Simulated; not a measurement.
With DFT-r²SCAN with PAW potentials, Ge in the diamond structure (Fd-3m) relaxes to a = 5.673 Å. Ge has 4 nearest neighbours from 2.46 Å (tetrahedral).

It is gapped at this level: 0.36 eV (direct). The valence maximum lies at Γ and the conduction minimum at Γ. HSE06 on the same cell gives 0.78 eV. Gap from r²SCAN with spin–orbit coupling: 0.27 eV. Electrons at the band edge weigh 0.017 mₑ (isotropic).

An equation-of-state fit gives a bulk modulus of 70.7 GPa. The relaxed-ion elastic constants in GPa are C11 = 127, C12 = 44.0, C44 = 67.5. The elastic constants imply a Debye temperature near 376 K. The phonon dispersion is stable (no imaginary branch). The highest mode at Γ lies at 297 cm^-1.

Measured, for comparison: gap (eV) 0.79 [static lattice; as given in Anna Miglio, Véronique Brousseau-Couture, Emile Godbout et al., npj Computational Materials (2020), arXiv:2011.12765] against 0.36 (0.27 with spin–orbit coupling); HSE06 0.78; a (Å) 5.644 [static lattice; 0 K; as given in Daniel Mejia-Rodriguez, S. B. Trickey, Physical review. B. (2018), arXiv:1807.09216] against 5.673; B₀ (GPa) 77.3 [static lattice; 0 K; as given in arXiv:2110.11888] against 70.7. The calculation is for a static lattice.

The cell was relaxed with r²SCAN under the symmetry of its start. Scalar-relativistic: spin–orbit coupling is off unless named, which matters more the heavier the elements.

Potentials: the later of the program's two PAW sets.
